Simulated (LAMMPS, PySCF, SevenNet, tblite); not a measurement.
## Cubic BN, equilibrium lattice constant a

Reference value: 3.593 Å (measured, corrected for zero-point motion; as tabulated in Goldzak et al. (2022), arXiv:2208.04865).

```csv
level (code),value (Å),error (%)
ExTeP BN.extep (LAMMPS),3.557,-1.00
Tersoff BNC.tersoff (LAMMPS),3.494,-2.76
GFN2-xTB (tblite),3.642,+1.36
SevenNet-l3i5 (SevenNet),3.618,+0.70
PBE (PySCF),3.628 ± 0.02,+0.97
Hartree–Fock (PySCF),3.605 ± 0.02,+0.33
MP2 (PySCF),3.606 ± 0.02,+0.36
```

Leaving aside ExTeP BN.extep, Tersoff BNC.tersoff, which can be fitted to such values or carry a doubt: Nearest by the printed values, and alike: Hartree–Fock (+0.33 %), MP2 (+0.36 %), though their bars of 0.02 Å are too wide to set them apart from SevenNet-l3i5 and PBE. GFN2-xTB (+1.36 %) lies farthest from it. Within 2 %: GFN2-xTB, SevenNet-l3i5, PBE, Hartree–Fock, MP2. The least costly first-principles kind among them: DFT without exact exchange (PBE). All 5 printed values lie above the reference, those of Hartree–Fock and MP2 by less than their bars.

A ± on a computed value is a rough bar: the spread of its extrapolation, a floor set from checks against published values, or a statistical error. Tersoff BNC.tersoff: the potential file covers more elements than this solid holds. GFN2-xTB: the method was fitted mainly to molecules. GFN2-xTB: the run uses a supercell at the zone centre in place of a k mesh.

Empirical potentials (ExTeP BN.extep, Tersoff BNC.tersoff) are fitted to chosen data, which need not cover the solid at hand: agreement can be built in, and what lay outside the fit can be far off. Machine-learned potentials (SevenNet-l3i5) are trained on DFT data, which may include these solids.

Differences are worked out from the printed values.
